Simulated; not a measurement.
# BNH (quartet): correlated methods under varied settings at distance B1–H3 = 2.188 Å

Aim: run BNH (quartet) at one geometry under a spread of methods and options, and see what each costs and gives.

Method: the settings change from run to run; program: unnamed code, Gaussian basis.

19 further runs of the same task are left out: 2 for a known fault of the program, 1 for a mislabelled method, 14 that didn't finish, 2 set aside as unsound or not needed.

## Step 1: The geometry

The geometry derives from a PBE0/def2-TZVP stationary point (not a proven minimum). One bond is set to the value named and the two fragments are kept rigid.

3 atoms, charge 0, spin multiplicity 4.

Atoms are counted from 1 here; the program's logs count them from 0.

Bond lengths: B1–N2 1.503 Å.

## Step 2: NEVPT2(5,6)/cc-pVDZ

Contents of in.yaml:

```yaml
crystal:
  periodic: [false, false, false]
  atoms:
    - {symbol: B, position_ang: [0.000000, -0.215653, 0.749651]}
    - {symbol: N, position_ang: [0.000000, 0.057000, -0.728338]}
    - {symbol: H, position_ang: [0.000000, 1.520972, 2.080619]}
basis:
  gaussian: {orbitals: cc-pVDZ}
magnetization: {spin_polarized: false, initial_magnetization: 3}
correlation: {method: sc_nevpt2, electrons: valence, active_space: {window: {electrons: 5, orbitals: 6}, states: [{multiplicity: 4, weights: [1, 1, 1]}, {multiplicity: 6, weights: [1]}]}}
```

Started as:

```
dft run in.yaml --threads 1 --pin off --events-out ev --progress --plain --max-ram 2393MiB
```

Log:

```text
Functional definition: HF
  name "HF"
  cite "Fock, Z. Phys. 61, 126 (1930) doi:10.1007/BF01340294"
  parent pbe
  exchange = exact_x
  correlation = 0
589 factors; integrals over basis functions are off by at most 1.3e-7 eV
mean field evaluation 1: about -2160.4819 eV, gradient 1.2e1 eV
mean field evaluation 2: about -2160.4837 eV, gradient 1.2e1 eV
mean field evaluation 4: about -2161.5508 eV, gradient 3.9e0 eV
mean field evaluation 8: about -2161.7724 eV, gradient 1.1e0 eV
mean field evaluation 16: about -2162.4096 eV, gradient 2.8e-3 eV
mean field evaluation 32: about -2161.6965 eV, gradient 1.6e0 eV
mean field evaluation 64: about -2162.3149 eV, gradient 1.9e0 eV
mean field evaluation 96: about -2161.6737 eV, gradient 8.2e-1 eV
mean field evaluation 128: about -2161.7199 eV, gradient 2.1e-6 eV
mean field -2162.40963903 eV, -79.4670885006 hartree, gradient 8.5e-6 eV, S^2 3.750000; 13 other end points of the search recorded, 0 dependent functions left out
reference -2162.40963903 eV, -79.4670885006 hartree; 8, 5 occupied and 25, 28 virtual orbitals, 589 factors
state -2163.36449653 eV, -79.5021788665 hartree
state -2162.95137427 eV, -79.4869969032 hartree
state -2162.70007351 eV, -79.4777617707 hartree
state -2163.36449653 eV, -79.5021788665 hartree; corrected -2167.42237192 eV, -79.6513030365 hartree
state -2162.95137427 eV, -79.4869969032 hartree; corrected -2167.11289779 eV, -79.6399300719 hartree
state -2162.70007351 eV, -79.4777617707 hartree; corrected -2166.85632125 eV, -79.6305010578 hartree
state -2160.59950771 eV, -79.4005674013 hartree
state -2160.59950771 eV, -79.4005674013 hartree; corrected -2164.26143431 eV, -79.5351407219 hartree
Total energy: -2166.41325632 eV, -79.6142187220 hartree
```

Run time: 0.93 s. Hardware: 1 thread of Arm Neoverse V1, shared host.

From the report: 46 determinants; active occupations (of the averaged states) 1.22, 1.19, 1.17, 0.98, 0.34, 0.09.

## Step 3: NEVPT4(SD)(5,5)/STO-3G

Contents of in.yaml:

```yaml
crystal:
  periodic: [false, false, false]
  atoms:
    - {symbol: B, position_ang: [0.000000, -0.215653, 0.749651]}
    - {symbol: N, position_ang: [0.000000, 0.057000, -0.728338]}
    - {symbol: H, position_ang: [0.000000, 1.520972, 2.080619]}
basis:
  gaussian: {orbitals: STO-3G}
magnetization: {spin_polarized: false, initial_magnetization: 3}
correlation: {method: fic_nevpt4_sd, electrons: all, active_space: {window: {electrons: 5, orbitals: 5}}}
accuracy: high
```

Launched as before.

Log, cut to the lines that bear on the results:

```text
Functional definition: HF
  name "HF"
  cite "Fock, Z. Phys. 61, 126 (1930) doi:10.1007/BF01340294"
  parent pbe
[...]
167 factors; integrals over basis functions are off by at most 1.6e-8 eV
[...]
mean field -2132.96720046 eV, -78.3850988397 hartree, gradient 1.3e-8 eV, S^2 3.750000; 11 other end points of the search recorded, 0 dependent functions left out
reference -2132.96720046 eV, -78.3850988397 hartree; 8, 5 occupied and 3, 6 virtual orbitals, 167 factors
state -2134.22036409 eV, -78.4311517540 hartree
state -2134.22036409 eV, -78.4311517540 hartree; corrected -2135.59900826 eV, -78.4818159927 hartree
Total energy: -2135.59900826 eV, -78.4818159927 hartree
```

Wall time 0.54 s (1 thread of Arm Neoverse V1, shared host).

From the report: 17 determinants; active occupations 1.76, 1.02, 1.00, 0.99, 0.23.

## Step 4: CASSCF(5,7)/cc-pVDZ

Contents of in.yaml:

```yaml
crystal:
  periodic: [false, false, false]
  atoms:
    - {symbol: B, position_ang: [0.000000, -0.215653, 0.749651]}
    - {symbol: N, position_ang: [0.000000, 0.057000, -0.728338]}
    - {symbol: H, position_ang: [0.000000, 1.520972, 2.080619]}
basis:
  gaussian: {orbitals: cc-pVDZ}
magnetization: {spin_polarized: false, initial_magnetization: 3}
correlation: {active_space: {window: {electrons: 5, orbitals: 7}}}
output: {forces: true}
```

Launched as before.

Log, cut to the lines that bear on the results:

```text
Functional definition: HF
  name "HF"
  cite "Fock, Z. Phys. 61, 126 (1930) doi:10.1007/BF01340294"
  parent pbe
[...]
312 factors; integrals over basis functions are off by at most 1.5e-3 eV
[...]
mean field -2162.40962227 eV, -79.4670878845 hartree, gradient 8.5e-6 eV, S^2 3.750000; 13 other end points of the search recorded, 0 dependent functions left out
reference -2162.40962227 eV, -79.4670878845 hartree; 8, 5 occupied and 25, 28 virtual orbitals, 312 factors
state -2163.89904885 eV, -79.5218233018 hartree
[...]
Total energy: -2163.89904885 eV, -79.5218233018 hartree
Atom 0 at     0.000000    -0.215653     0.749651 Å, force     0.000000     0.910606    -1.262581 eV/Å
Atom 1 at     0.000000     0.057000    -0.728338 Å, force    -0.000000    -0.239356     1.866345 eV/Å
Atom 2 at     0.000000     1.520972     2.080619 Å, force    -0.000000    -0.671250    -0.603764 eV/Å
Dipole moment:    -0.000000    -0.195670     0.017168 e Å
```

Wall time 1.5 s (1 thread of Arm Neoverse V1, shared host).

From the report: 245 determinants; active occupations 1.84, 1.01, 1.00, 0.99, 0.11, 0.05, 0.01.

## Step 5: CISD/cc-pVDZ

Changes to in.yaml since step 4:

```diff
@@ -9,3 +9,3 @@
 magnetization: {spin_polarized: false, initial_magnetization: 3}
-correlation: {active_space: {window: {electrons: 5, orbitals: 7}}}
-output: {forces: true}
+correlation: {active_space: {ras: {orbitals: [3, 3, 25], electrons: 9, max_holes: 2, max_particles: 2}, fixed_orbitals: true}}
+accuracy: high
```

Same command.

Log:

```text
Functional definition: HF
  name "HF"
  cite "Fock, Z. Phys. 61, 126 (1930) doi:10.1007/BF01340294"
  parent pbe
  exchange = exact_x
  correlation = 0
660 factors; integrals over basis functions are off by at most 2.9e-9 eV
mean field evaluation 1: about -2160.4819 eV, gradient 1.2e1 eV
mean field evaluation 2: about -2160.4837 eV, gradient 1.2e1 eV
mean field evaluation 4: about -2161.5508 eV, gradient 3.9e0 eV
mean field evaluation 8: about -2161.7724 eV, gradient 1.1e0 eV
mean field evaluation 16: about -2162.4096 eV, gradient 2.8e-3 eV
mean field evaluation 32: about -2155.2816 eV, gradient 1.0e1 eV
mean field evaluation 64: about -2161.7245 eV, gradient 9.0e-9 eV
mean field evaluation 96: about -2161.6927 eV, gradient 9.1e-1 eV
mean field evaluation 128: about -2162.4095 eV, gradient 9.6e-2 eV
mean field -2162.40963907 eV, -79.4670885021 hartree, gradient 3.4e-8 eV, S^2 3.750000; 11 other end points of the search recorded, 0 dependent functions left out
reference -2162.40963907 eV, -79.4670885021 hartree; 8, 5 occupied and 25, 28 virtual orbitals, 660 factors
state -2167.49191377 eV, -79.6538586522 hartree
Total energy: -2167.49191377 eV, -79.6538586522 hartree
```

Wall time 2.6 s (1 thread of Arm Neoverse V1, shared host).

From the report: 39,191 determinants.

## Step 6: CASSCF(3,9)/cc-pVDZ

Changes to in.yaml since step 5:

```diff
@@ -9,3 +9,2 @@
 magnetization: {spin_polarized: false, initial_magnetization: 3}
-correlation: {active_space: {ras: {orbitals: [3, 3, 25], electrons: 9, max_holes: 2, max_particles: 2}, fixed_orbitals: true}}
-accuracy: high
+correlation: {active_space: {window: {electrons: 3, orbitals: 9}}}
```

The command is unchanged.

Log:

```text
Functional definition: HF
  name "HF"
  cite "Fock, Z. Phys. 61, 126 (1930) doi:10.1007/BF01340294"
  parent pbe
  exchange = exact_x
  correlation = 0
312 factors; integrals over basis functions are off by at most 1.5e-3 eV
mean field evaluation 1: about -2160.4819 eV, gradient 1.2e1 eV
mean field evaluation 2: about -2160.4836 eV, gradient 1.2e1 eV
mean field evaluation 4: about -2161.5507 eV, gradient 3.9e0 eV
mean field evaluation 8: about -2161.7723 eV, gradient 1.1e0 eV
mean field evaluation 16: about -2162.4096 eV, gradient 2.8e-3 eV
mean field evaluation 32: about -2161.6965 eV, gradient 1.6e0 eV
mean field evaluation 64: about -2162.3135 eV, gradient 2.0e0 eV
mean field evaluation 96: about -2161.6737 eV, gradient 8.2e-1 eV
mean field evaluation 128: about -2161.6842 eV, gradient 2.7e-2 eV
mean field -2162.40962227 eV, -79.4670878845 hartree, gradient 8.5e-6 eV, S^2 3.750000; 13 other end points of the search recorded, 0 dependent functions left out
reference -2162.40962227 eV, -79.4670878845 hartree; 8, 5 occupied and 25, 28 virtual orbitals, 312 factors
state -2162.67371628 eV, -79.4767931605 hartree
Total energy: -2162.67371628 eV, -79.4767931605 hartree
```

Wall time 4.8 s (1 thread of Arm Neoverse V1, shared host).

From the report: 84 determinants; active occupations 1.00, 0.99, 0.99, 0.00, 0.00, 0.00, 0.00, 0.00, 0.00.

## Step 7: BCCD/6-31++G**

Contents of in.yaml:

```yaml
crystal:
  periodic: [false, false, false]
  atoms:
    - {symbol: B, position_ang: [0.000000, -0.215653, 0.749651]}
    - {symbol: N, position_ang: [0.000000, 0.057000, -0.728338]}
    - {symbol: H, position_ang: [0.000000, 1.520972, 2.080619]}
basis:
  gaussian: {orbitals: "6-31++G**"}
magnetization: {spin_polarized: true, initial_magnetization: 3}
hamiltonian: {xc: {name: PBE}}
correlation: {method: bccd, electrons: valence}
scf: {lower_state_search: off}
```

The command is unchanged.

Log, cut to the lines that bear on the results:

```text
Functional definition: PBE
  name "PBE"
  cite "Perdew, Burke & Ernzerhof, Phys. Rev. Lett. 77, 3865 (1996) doi:10.1103/PhysRevLett.77.3865"
  parent pbe
[...]
395 factors; integrals over basis functions are off by at most 6.7e-4 eV
[...]
mean field -2171.36969584 eV, -79.7963645148 hartree, gradient 3.6e-6 eV, S^2 3.780982; 0 other end points of the search recorded, 0 dependent functions left out
2 core orbitals not correlated: weight in the atoms' cores, before any rotation towards them, 1.000 or more for the frozen orbitals, at most 0.000 for the correlated occupied ones
reference -2161.46301417 eV, -79.4323006783 hartree; 6, 3 occupied and 36, 39 virtual orbitals, 395 factors
second order -5.75307329 eV of doubles, -0.51034930 eV of singles
cycle   1  -6.03019332 eV  change    2.4e-1 eV  update   1.1e-1
[...]
cycle  20  -6.47447301 eV  change    3.8e-6 eV  update   9.4e-6
Total energy: -2167.93748718 eV, -79.6702331731 hartree
Checks for a lower state left out: stability, starts, cluster_reference, orbital_swaps, neighbouring_geometries, increment
```

Run time: 1.4 s. Hardware: 1 thread of Arm Neoverse V1, shared host.

From the report: ⟨S²⟩ of the determinant 3.781 (pure quartet: 3.75); correlation -6.4745 eV; largest double amplitude 0.06.

## Step 8: NEVPT2(5,7)/cc-pVDZ

Contents of in.yaml:

```yaml
crystal:
  periodic: [false, false, false]
  atoms:
    - {symbol: B, position_ang: [0.000000, -0.215653, 0.749651]}
    - {symbol: N, position_ang: [0.000000, 0.057000, -0.728338]}
    - {symbol: H, position_ang: [0.000000, 1.520972, 2.080619]}
basis:
  gaussian: {orbitals: cc-pVDZ}
magnetization: {spin_polarized: false, initial_magnetization: 3}
correlation: {method: sc_nevpt2, electrons: outside_noble_gas, active_space: {window: {electrons: 5, orbitals: 7}}}
```

Launched as before.

Log, cut to the lines that bear on the results:

```text
Functional definition: HF
  name "HF"
  cite "Fock, Z. Phys. 61, 126 (1930) doi:10.1007/BF01340294"
  parent pbe
[...]
312 factors; integrals over basis functions are off by at most 1.5e-3 eV
[...]
mean field -2162.40962227 eV, -79.4670878845 hartree, gradient 8.5e-6 eV, S^2 3.750000; 13 other end points of the search recorded, 0 dependent functions left out
reference -2162.40962227 eV, -79.4670878845 hartree; 8, 5 occupied and 25, 28 virtual orbitals, 312 factors
state -2163.89861317 eV, -79.5218072907 hartree
state -2163.89861317 eV, -79.5218072907 hartree; corrected -2167.54333987 eV, -79.6557485267 hartree
Total energy: -2167.54333987 eV, -79.6557485267 hartree
```

Run time: 1.5 s. Hardware: 1 thread of Arm Neoverse V1, shared host.

From the report: 130 determinants; active occupations 1.84, 1.01, 1.00, 0.99, 0.11, 0.05, 0.01.

## Step 9: HF/cc-pVDZ

Contents of in.yaml:

```yaml
crystal:
  periodic: [false, false, false]
  atoms:
    - {symbol: B, position_ang: [0.000000, -0.215653, 0.749651]}
    - {symbol: N, position_ang: [0.000000, 0.057000, -0.728338]}
    - {symbol: H, position_ang: [0.000000, 1.520972, 2.080619]}
basis:
  gaussian: {orbitals: cc-pVDZ, fitting: {mean_field: def2-universal-jkfit}}
magnetization: {spin_polarized: false, initial_magnetization: 3}
hamiltonian: {xc: hf}
scf: {lower_state_search: light}
output: {orbitals: {seedname: orbitals}}
```

Launched as before.

Log:

```text
Functional definition: HF
  name "HF"
  cite "Fock, Z. Phys. 61, 126 (1930) doi:10.1007/BF01340294"
  parent pbe
  exchange = exact_x
  correlation = 0
170 factors; integrals over basis functions are off by at most 5.8e-1 eV
mean field evaluation 1: about -2160.4838 eV, gradient 1.2e1 eV
mean field evaluation 2: about -2161.1165 eV, gradient 9.8e0 eV
mean field evaluation 4: about -2161.6781 eV, gradient 1.2e0 eV
mean field evaluation 8: about -2161.6945 eV, gradient 9.0e-1 eV
mean field evaluation 16: about -2112.7758 eV, gradient 1.5e2 eV
mean field evaluation 32: about -2161.6127 eV, gradient 8.2e-1 eV
mean field evaluation 64: about -2161.3856 eV, gradient 1.6e0 eV
mean field evaluation 96: about -2161.7206 eV, gradient 2.6e-1 eV
mean field evaluation 128: about -2161.6791 eV, gradient 1.2e0 eV
mean field -2162.40901023 eV, -79.4670653926 hartree, gradient 1.2e-5 eV, S^2 3.750000; 6 other end points of the search recorded, 0 dependent functions left out
reference -2162.40901023 eV, -79.4670653926 hartree; 8, 5 occupied and 25, 28 virtual orbitals, 170 factors
Total energy: -2162.40901023 eV, -79.4670653926 hartree
```

It took 0.28 s on 1 thread of Arm Neoverse V1, shared host.

## Step 10: BCCD(T) on UHF/6-31G*

Contents of in.yaml:

```yaml
crystal:
  periodic: [false, false, false]
  atoms:
    - {symbol: B, position_ang: [0.000000, -0.215653, 0.749651]}
    - {symbol: N, position_ang: [0.000000, 0.057000, -0.728338]}
    - {symbol: H, position_ang: [0.000000, 1.520972, 2.080619]}
basis:
  gaussian: {orbitals: "6-31G*", point_charges: [{charge: -0.50, position_ang: [3.337, -0.158, -0.495]}]}
magnetization: {spin_polarized: true, initial_magnetization: 3}
correlation: {method: bccd_t, electrons: all}
scf: {lower_state_search: off}
output: {forces: true}
```

Launched as before.

Log, cut to the lines that bear on the results:

```text
Functional definition: HF
  name "HF"
  cite "Fock, Z. Phys. 61, 126 (1930) doi:10.1007/BF01340294"
  parent pbe
[...]
310 factors; integrals over basis functions are off by at most 6.6e-4 eV
[...]
mean field -2163.00121469 eV, -79.4888285050 hartree, gradient 7.9e-6 eV, S^2 4.040358; 0 other end points of the search recorded, 0 dependent functions left out
reference -2163.00121469 eV, -79.4888285050 hartree; 8, 5 occupied and 24, 27 virtual orbitals, 310 factors
second order -4.03216210 eV of doubles, -0.00000000 eV of singles
cycle   1  -4.60593404 eV  change   -5.7e-1 eV  update   7.6e-2
[...]
cycle  39  -5.07859303 eV  change   -2.1e-7 eV  update   3.6e-7
perturbative correction -0.25153874 eV, -0.0092438782 hartree
[...]
Total energy: -2168.33134646 eV, -79.6847072345 hartree
Atom 0 at     0.000000    -0.215653     0.749651 Å, force     0.192945     0.696047    -2.721399 eV/Å
Atom 1 at     0.000000     0.057000    -0.728338 Å, force    -0.085471    -0.328051     3.126666 eV/Å
Atom 2 at     0.000000     1.520972     2.080619 Å, force    -0.025631    -0.346259    -0.463427 eV/Å
Dipole moment:     0.087192    -0.218877     0.096523 e Å
Checks for a lower state left out: starts, cluster_reference, orbital_swaps, neighbouring_geometries, increment
```

Run time: 4.2 s. Hardware: 1 thread of Arm Neoverse V1, shared host.

From the report: ⟨S²⟩ of the determinant 4.040 (pure quartet: 3.75); correlation -5.3301 eV; largest double amplitude 0.09.

## Step 11: The runs in one table

Where basis and cores are those of an earlier RCCSDT(Q)/cc-pVDZ run (-2168.4351 eV), and the state is the same kind, the miss against it is given.

| level | correlated | functions | energy (eV) | from RCCSDT(Q) (meV) | time |
| --- | --- | --- | --- | --- | --- |
| NEVPT2(5,6)/cc-pVDZ (mean of several states) | valence | 33 | -2166.4133 |  | 0.93 s |
| NEVPT4(SD)(5,5)/STO-3G | all | 11 | -2135.5990 |  | 0.54 s |
| CASSCF(5,7)/cc-pVDZ |  | 33 | -2163.8990 | 4536.1 | 1.5 s |
| CISD/cc-pVDZ | outside noble gas | 33 | -2167.4919 | 943.2 | 2.6 s |
| CASSCF(3,9)/cc-pVDZ |  | 33 | -2162.6737 | 5761.4 | 4.8 s |
| BCCD/6-31++G** (on PBE orbitals) | valence | 44 | -2167.9375 |  | 1.4 s |
| NEVPT2(5,7)/cc-pVDZ | outside noble gas | 33 | -2167.5433 | 891.8 | 1.5 s |
| HF/cc-pVDZ |  | 33 | -2162.4090 | 6026.1 | 0.28 s |
| BCCD(T) on UHF/6-31G* (beside a point charge) | all | 32 | -2168.3313 |  | 4.2 s |

## Step 12: Summary of results

| quantity | value |
| --- | --- |
| runs | 9 |
| quickest | HF/cc-pVDZ, 0.28 s |
| slowest | CASSCF(3,9)/cc-pVDZ, 4.8 s |

Total energies in different bases, with other cores or another treatment of relativity can't be set against each other. CASSCF(3,9)/cc-pVDZ took 17 times as long as HF/cc-pVDZ; the jobs differ in more than the method. Among the correlated runs with a miss given, it spans +892 to +943 meV. Hartree-Fock, CASSCF and CASCI lack dynamic correlation by design.
